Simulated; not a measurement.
In plane-wave PAW PBE, V in the bcc (W type) structure (Im-3m) relaxes to a = 2.997 Å.

Electronic character: metallic (no gap). The magnetic state found is non-magnetic (starting moments vanished).

An equation-of-state fit gives a bulk modulus of 182 GPa. The relaxed-ion elastic constants in GPa are C11 = 267, C12 = 140, C44 = 23.1. The elastic constants imply a Debye temperature near 335 K.

Measured, for comparison: a (Å) 3.021 [static lattice; 0 K; as given in Daniel Mejia-Rodriguez, S. B. Trickey, Physical review. B. (2018), arXiv:1807.09216] against 2.997; B₀ (GPa) 161 [static lattice; 0 K; as given in H. Levämäki, M. P. J. Punkkinen, K. Kokko et al., Physical Review B (2014), arXiv:1402.3671] against 182; C11 (GPa) 232 [0 K or low temperature; 0 K; as given in Rui Wang, Xiaoxiao Ma, Linfeng Zhang et al., Physical Review Materials (2022), arXiv:2209.12322] against 267. The calculation is for a static lattice.

Symmetry was held in the PBE relaxation. The workflow began spin-polarised and lost its moments. As this level gives no gap, shear constants depend on the k-mesh and smearing (Fermi–Dirac, 0.1 eV here). On the denser mesh and wider smearing of the elastic run this cell carries a stress of 0.4 GPa.

Potentials: the earlier of the program's two PAW sets.
